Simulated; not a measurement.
LiTaO3 in space group R3c (No. 161; Li on 6a, Ta on 6a, O on 18b), r²SCAN in a plane-wave PAW code, all energies at zero smearing, with the estimated change up to a 700 eV cutoff added, with one set of potentials and settings (totals compare only within such a set). Cell of 10 atoms (2 Li, 2 Ta, 6 O): -23724.296 eV.

| element | reference phase | E (eV/atom) |
|---|---|---|
| Li | Fm-3m, 1 atoms in the cell | -205.1371 |
| Ta | Im-3m, 1 atoms in the cell | -9944.3222 |
| O | C2/m, 4 atoms in the cell, spin-polarised | -566.0281 |

Formation energy per atom, worked out: (-23724.296 − 2×(-205.1371) − 2×(-9944.3222) − 6×(-566.0281))/10 = -2.921 eV/atom (-282 kJ per mol of atoms), at 0 K, without zero-point energy or fitted corrections.

Measured, for comparison: ΔH_f (eV/atom) -2.94 [room temperature; 298 K; as given in Amanda Wang, Ryan Kingsbury, Matthew McDermott et al., Scientific Reports (2021), doi:10.1038/s41598-021-94550-5] against -2.92. The calculation is for a static lattice.

Symmetry was held in the r²SCAN relaxation; of distortions, only those at the zone centre were tested. The run is not spin-polarised. The references are the lowest solids computed at this level, not always the standard phases (solids in place of the gases). Scalar-relativistic: spin–orbit coupling is off unless named, which matters more the heavier the elements.

Potentials: the later of the program's two PAW sets.
